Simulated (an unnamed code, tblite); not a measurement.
**How well does each level of theory give the lattice parameter a of 1T (CdI2-type) ZrSe2?**

Reference value: 3.77 Å (measured, temperature not stated, not corrected to a static lattice; as tabulated in Björkman (2014), arXiv:1406.2436).

Question: Put these levels in order of the lattice parameter a that they give for 1T (CdI2-type) ZrSe2, smallest first: GFN1-xTB (tblite), PBE-D4 (unnamed code), PBE0 (unnamed code).

Answer: PBE-D4 (3.751 Å), PBE0 (3.792 Å), GFN1-xTB (3.898 Å)

Differences against the reference: GFN1-xTB +3.40 %, PBE-D4 -0.50 %, PBE0 +0.58 %.

The reference has no zero-point or thermal correction, while the calculations are for a static lattice, so the differences are not the levels' errors alone. A static lattice is as a rule a little smaller than the measured one.  GFN1-xTB: the method was fitted mainly to molecules. GFN1-xTB: this level closes the gap of the solid. GFN1-xTB: the run uses a supercell at the zone centre in place of a k mesh. PBE0: the cell comes from a level without a dispersion term, which matters for the spacing of layers, chains or molecules. Cutoffs and k meshes differ between the levels. The unnamed code's density-functional and Hartree–Fock values are scalar-relativistic unless marked +SOC, with PAW data made under PBE.

Differences are worked out from the printed values.
